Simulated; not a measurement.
With plane-wave PAW LDA, Co in the hcp (Mg type) structure (P6_3/mmc) relaxes to a = 2.428 Å, c = 3.918 Å. Co has 12 nearest neighbours from 2.41 Å (anticuboctahedral).

Electronic character: metallic (no gap). The magnetic state found is ferromagnetic.

Measured, for comparison: V (Å³/atom) 10.96 [static lattice; 0 K; as given in K. Lejaeghere, V. Van Speybroeck, G. Van Oost et al., Critical reviews in solid state and materials sciences (2013), arXiv:1204.2733] against 10.00. The calculation is for a static lattice.

The LDA relaxation kept the symmetry of its start. The final state is ferromagnetic, chosen from 5 collinear starts compared on coarse meshes (ties went to the first, and starts can fall back to one state), not a proven ground state. Textbook magnetic order: ferromagnetic. Axis ratios of metals converge slowly with the k-mesh, so a and c are less sure than the volume.

Potentials: the earlier of the program's two PAW sets. The files were generated under PBE; for other functionals the program regenerates the frozen cores, and for LDA and PBEsol the local potential too.
